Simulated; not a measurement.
Results of B3LYP (VWN-RPA form) (plane waves, PAW) for rock-salt CaTe.

Run with plane-wave cutoff 460 eV, 8×8×8 k mesh, Fermi–Dirac smearing 0.01 eV, scalar-relativistic PAW data made under PBE.

Energies at three volumes about the minimum:

```tsv
V (Å³/atom)	E − E_lowest (meV/atom)
32.838	2.27
33.423	0.00
34.522	2.11
```

Task: Fit a parabola by hand: where is the minimum, what lattice constant follows, and what is the bulk modulus?

Result: Slopes: (0.00 − 2.27)/(33.423 − 32.838) = -3.880 and (2.11 − 0.00)/(34.522 − 33.423) = 1.920 meV/Å³. Curvature E″ = 2 × (1.920 − (-3.880))/(34.522 − 32.838) = 6.888 meV/Å⁶. From the middle of the first interval, the slope vanishes at V0 = 33.1305 − (-3.880)/6.888 = 33.694 Å³/atom. B = V0 E″ = 33.694 × 6.888 meV/Å³ × 0.1602 GPa per meV/Å³ = 37.2 GPa. With 8 atoms in the cube, a = (8 × 33.694)^(1/3) = 6.460 Å. The full Birch–Murnaghan fit to all volumes gives V0 = 33.676 Å³/atom and B0 = 36.6 GPa.

Measured, for comparison: bulk modulus 41.8 GPa (temperature not stated, not corrected to a static lattice; as tabulated in Roshan et al. (2021), arXiv:2110.13857); lattice constant a 6.348 Å (room temperature, not corrected to a static lattice; as tabulated in Lucero et al. (2012), arXiv:1111.4515). Computed (rounded) less measured: bulk modulus -12 %.
